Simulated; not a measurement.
InSb:
```yaml
crystal:
  lattice:
    - [0.00000, 3.27870, 3.27870]
    - [3.27870, 0.00000, 3.27870]
    - [3.27870, 3.27870, 0.00000]
  atoms:
    - { symbol: In, position: [0.00000, 0.00000, 0.00000] }
    - { symbol: Sb, position: [0.75000, 0.75000, 0.75000] }
```

Relaxed with r²SCAN. Special points in fractions of this cell's reciprocal vectors: Γ (0.000, 0.000, 0.000); X (0.500, 0.000, 0.500); U (0.625, 0.250, 0.625); K (0.375, 0.375, 0.750); L (0.500, 0.500, 0.500); W (0.500, 0.250, 0.750).

Question: List the band energies nearest the Fermi level at these points for r²SCAN in a plane-wave PAW code.

Answer: In eV from the Fermi level; about four levels below and three above (degenerate sets whole), none deeper than 8.9 eV; points with the same levels are listed once.

```json
[
 {"k": "Γ", "below": "-0.03 -0.03 -0.03 -0.01", "above": "3.21 3.21 3.21"},
 {"k": "X", "below": "-5.93 -2.26 -2.26", "above": "1.55 1.61 8.51 8.51"},
 {"k": "U", "below": "-5.79 -3.09 -1.92", "above": "1.85 3.93 6.60"},
 {"k": "L", "below": "-5.62 -1.02 -1.02", "above": "0.74 4.08 4.08"},
 {"k": "W", "below": "-5.82 -2.84 -2.70", "above": "3.67 4.22 4.56"}
]
```

Space group F-43m (zinc blende). Symmetry was held in the r²SCAN relaxation. The measured gap is 0.26 eV (E0, Γ; static lattice; as given in arXiv:2302.06325), which this level misses. The Fermi level of a semimetal is unsure by some 0.05 eV on such meshes. Spin–orbit coupling is left out wherever it is not named.

Potentials: the earlier of the program's two PAW sets. The files were generated under PBE; for other functionals the program regenerates the frozen cores, and for LDA and PBEsol the local potential too.
